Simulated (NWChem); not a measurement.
# HF (SMILES F) at r2SCAN/cc-pVTZ

Aim: the vertical singlet–triplet gap of HF at r2SCAN/cc-pVTZ, from 2 runs. 

The calculation is run with NWChem 7.3.0.

1 further run of the same task is left out (set aside as unsound or not needed).

**Experimental background.**

From NIST CCCBDB, for the gas: dipole moment 1.82 D.

How close the calculation comes is told below.

## 1. The system as given

HF has 2 atoms, charge 0, and is taken as a singlet. As SMILES, `F`. The shape is that of a PBE0-D4/def2-TZVP optimisation.

Bond lengths: F1–H2 0.920 Å.

## 2. Energy and forces at r2SCAN/cc-pVTZ

Input file fh.nw:

```
start fh
memory stack 880 mb heap 220 mb global 1100 mb
charge 0
geometry units angstrom noautosym nocenter noautoz
 F    -0.390000    0.144600   -0.196400
 H     0.390000   -0.144600    0.196400
end
basis spherical bse
 * library cc-pVTZ
end
dft
 xc r2scan
 grid xfine
 convergence energy 1e-08
 maxiter 100
 mulliken
end
task dft gradient
```

Started as:

```console
nwchem fh.nw > fh.out
```

Output:

```text
Northwest Computational Chemistry Package (NWChem) 7.3.0
             --------------------------------------------------------

           Job information
           ---------------

    nwchem branch   = 7.3.0
    use scalapack   = T
    input           = fh.nw
    prefix          = fh.
    data base       = ./fh.db
    status          = startup
    nproc           =        1

           Memory information
           ------------------

    heap     =     28835836 doubles =      220.0 Mbytes
    stack    =    115343361 doubles =      880.0 Mbytes
    global   =    144179200 doubles =     1100.0 Mbytes (distinct from heap & stack)
    total    =    288358397 doubles =     2200.0 Mbytes
    verify   = yes
    hardfail = no

           Directory information
           ---------------------

  0 permanent = .
  0 scratch   = .

                                NWChem Input Module
                                -------------------

 Scaling coordinates for geometry "geometry" by  1.889725989
 (inverse scale =  0.529177249)

                             Geometry "geometry" -> ""
                             -------------------------

 Output coordinates in angstroms (scale by  1.889725989 to convert to a.u.)

  No.       Tag          Charge          X              Y              Z
 ---- ---------------- ---------- -------------- -------------- --------------
    1 F                    9.0000    -0.39000000     0.14460000    -0.19640000
    2 H                    1.0000     0.39000000    -0.14460000     0.19640000

      Atomic Mass
      -----------

      F                 18.998400
      H                  1.007825

 Effective nuclear repulsion energy (a.u.)       5.1769526860

            Nuclear Dipole moment (a.u.)
            ----------------------------
        X                 Y               Z
 ---------------- ---------------- ----------------
    -5.8959450844     2.1860350236    -2.9691374733

            XYZ format geometry
            -------------------
     2
 geometry
 F                    -0.39000000     0.14460000    -0.19640000
 H                     0.39000000    -0.14460000     0.19640000

 ==============================================================================
                                internuclear distances
 ------------------------------------------------------------------------------
       center one      |      center two      | atomic units |  angstroms
 ------------------------------------------------------------------------------
    2 H                |   1 F                |     1.73847  |     0.91996
 ------------------------------------------------------------------------------
                         number of included internuclear distances:          1
 ==============================================================================

 Summary of "ao basis" -> "" (spherical)
 ------------------------------------------------------------------------------
       Tag                 Description            Shells   Functions and Types
 ---------------- ------------------------------  ------  ---------------------
 *                          cc-pVTZ                   on all atoms

                                 NWChem DFT Module
                                 -----------------

                      Basis "ao basis" -> "ao basis" (spherical)
                      -----
  [basis functions not shown]

 Summary of "ao basis" -> "ao basis" (spherical)
 ------------------------------------------------------------------------------
       Tag                 Description            Shells   Functions and Types
 ---------------- ------------------------------  ------  ---------------------
 F                          cc-pVTZ                 10       30   4s3p2d1f
 H                          cc-pVTZ                  6       14   3s2p1d

 Summary of "ao basis" -> "ao basis" (spherical)
 ------------------------------------------------------------------------------
       Tag                 Description            Shells   Functions and Types
 ---------------- ------------------------------  ------  ---------------------
 F                          cc-pVTZ                 10       30   4s3p2d1f
 H                          cc-pVTZ                  6       14   3s2p1d

  Caching 1-el integrals
  itol2e modified to match energy
  convergence criterion.
  tol_rho modified to match energy
  convergence criterion.

            General Information
            -------------------
          SCF calculation type: DFT
          Wavefunction type:  closed shell.
          No. of atoms     :     2
          No. of electrons :    10
           Alpha electrons :     5
            Beta electrons :     5
          Charge           :     0
          Spin multiplicity:     1
          Use of symmetry is: off; symmetry adaption is: off
          Maximum number of iterations: 100
          AO basis - number of functions:    44
                     number of shells:    16
          Convergence on energy requested:  1.00D-08
          Convergence on density requested:  1.00D-05
          Convergence on gradient requested:  5.00D-04

              XC Information
              --------------
                      r^2SCAN Method XC Functional
               r^2SCAN metaGGA Exchange Functional  1.000
                     r^2SCAN Correlation Potential  1.000

[... 11 lines left out ...]
          Spatial weights used:  Erf1
[... 1 line left out ...]
          Convergence Information
[... 1 line left out ...]
          Convergence aids based upon iterative change in
          total energy or number of iterations.
[... 55 lines left out ...]
   convergence    iter        energy       DeltaE   RMS-Dens  Diis-err    time
[... 11 lines left out ...]
         Total DFT energy =     -100.438571536259
      One electron energy =     -150.600727157570
           Coulomb energy =       55.787039871862
    Exchange-Corr. energy =      -10.801836936583
 Nuclear repulsion energy =        5.176952686031
[... 5 lines left out ...]
                       DFT Final Molecular Orbital Analysis
[... 325 lines left out ...]
     ---------------------------------------------
      Total Density - Mulliken Population Analysis
     ---------------------------------------------

    Atom       Charge   Shell Charges
 -----------   ------   -------------------------------------------------------
    1 F    9     9.32   1.94  0.28  1.04  0.65  1.58  2.37  1.45  0.00  0.01  0.00
    2 H    1     0.68   0.25  0.29  0.02  0.03  0.08  0.01

     -------------------------------------------
      Total Density - Lowdin Population Analysis
     -------------------------------------------

    Atom       Charge   Shell Charges
 -----------   ------   -------------------------------------------------------
    1 F    9     8.74   1.59  0.53  0.88  0.52  1.53  2.26  1.42  0.00  0.01  0.00
    2 H    1     1.26   0.25  0.32  0.10  0.08  0.37  0.14

 center of mass
 --------------
 x =  -0.66274024 y =   0.24572369 z =  -0.33374919

 moments of inertia (a.u.)
 ------------------
           0.813169549432           0.770952406717          -1.047130378142
           0.770952406717           2.606656335921           0.388243724819
          -1.047130378142           0.388243724819           2.365177648086

     Multipole analysis of the density
     ---------------------------------

     L   x y z        total         alpha         beta         nuclear
     -   - - -        -----         -----         ----         -------
     0   0 0 0     -0.000000     -5.000000     -5.000000     10.000000

     1   1 0 0      0.606074      3.251009      3.251009     -5.895945
[... 8 lines of this table left out ...]
     2   0 0 2     -4.067257     -2.722361     -2.722361      1.377465

            General Information
            -------------------
          SCF calculation type: DFT
          Wavefunction type:  closed shell.
          No. of atoms     :     2
          No. of electrons :    10
           Alpha electrons :     5
            Beta electrons :     5
          Charge           :     0
          Spin multiplicity:     1
          Use of symmetry is: off; symmetry adaption is: off
          Maximum number of iterations: 100
          AO basis - number of functions:    44
                     number of shells:    16
          Convergence on energy requested:  1.00D-08
          Convergence on density requested:  1.00D-05
          Convergence on gradient requested:  5.00D-04

              XC Information
              --------------
                      r^2SCAN Method XC Functional
               r^2SCAN metaGGA Exchange Functional  1.000
                     r^2SCAN Correlation Potential  1.000

             Grid Information
             ----------------
          Grid used for XC integration:  xfine
          Radial quadrature: Mura-Knowles
          Angular quadrature: Lebedev.
          Tag              B.-S. Rad. Rad. Pts. Rad. Cut. Ang. Pts.
          ---              ---------- --------- --------- ---------
          F                   0.50      100           6.0      1454
          H                   0.35      100           6.0      1202
          Grid pruning is: on
          Number of quadrature shells:   200
          Spatial weights used:  Erf1

          Convergence Information
          -----------------------
          Convergence aids based upon iterative change in
          total energy or number of iterations.
          Levelshifting, if invoked, occurs when the
          HOMO/LUMO gap drops below (HL_TOL):  1.00D-02
          DIIS, if invoked, will attempt to extrapolate
          using up to (NFOCK): 10 stored Fock matrices.

                    Damping( 0%)  Levelshifting(0.5)       DIIS
                  --------------- ------------------- ---------------
          dE  on:    start            ASAP                start
          dE off:    2 iters        100 iters           100 iters

      Screening Tolerance Information
      -------------------------------
          Density screening/tol_rho:  1.00D-11
          AO Gaussian exp screening on grid/accAOfunc:  18
          CD Gaussian exp screening on grid/accCDfunc:  20
          XC Gaussian exp screening on grid/accXCfunc:  20
          Schwarz screening/accCoul:  1.00D-09

                            NWChem DFT Gradient Module
                            --------------------------

  charge          =   0.00
  wavefunction    = closed shell

                         DFT ENERGY GRADIENTS

    atom               coordinates                        gradient
                 x          y          z           x          y          z
   1 F      -0.736993   0.273254  -0.371142    0.001219  -0.000452   0.000614
   2 H       0.736993  -0.273254   0.371142   -0.001219   0.000452  -0.000614

                 ----------------------------------------
                 |  Time  |  1-e(secs)   |  2-e(secs)   |
                 ----------------------------------------
                 |  CPU   |       0.00   |       0.39   |
                 ----------------------------------------
                 |  WALL  |       0.00   |       0.39   |
                 ----------------------------------------

 Task  times  cpu:        3.7s     wall:        3.7s
 Total times  cpu:        3.8s     wall:        3.8s
```

Run time: 4.5 s. Hardware: 1 thread of Intel Xeon Platinum 8375C at 2.90GHz (Ice Lake), shared host; peak memory 0.11 GiB.

(Part 1 of 2 ends here.)
